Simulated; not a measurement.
According to DFT-HSE06 with PAW potentials, SnO2 in the rutile structure (P4_2/mnm) relaxes to a = 4.755 Å, c = 3.188 Å. Sn has 6 nearest neighbours from 2.06 Å (octahedral); O has 3 nearest neighbours from 2.06 Å (trigonal planar).

It is gapped at this level: 2.93 eV (direct). The valence maximum lies at Γ and the conduction minimum at Γ. Gap from HSE06 with spin–orbit coupling: 2.94 eV (at the special points and the edges found without it).

An equation-of-state fit gives a bulk modulus of 203 GPa. Bader charges are Sn +2.63, O -1.31 e.

Measured, for comparison: a (Å) 4.737 [room temperature; as given in Zenji Hiroi, Progress in Solid State Chemistry (2015), arXiv:1503.02262] against 4.755; c (Å) 3.186 [room temperature; as given in Zenji Hiroi, Progress in Solid State Chemistry (2015), arXiv:1503.02262] against 3.188. The calculation is for a static lattice.

The cell was relaxed with HSE06 under the symmetry of its start. The hybrid was solved on a coarse mesh, the path and, where they were found, the r²SCAN edge points; its band edges are the extreme levels among these. Spin–orbit coupling is left out wherever it is not named.

Potentials: the earlier of the program's two PAW sets. The files were generated under PBE; for other functionals the program regenerates the frozen cores, and for LDA and PBEsol the local potential too.
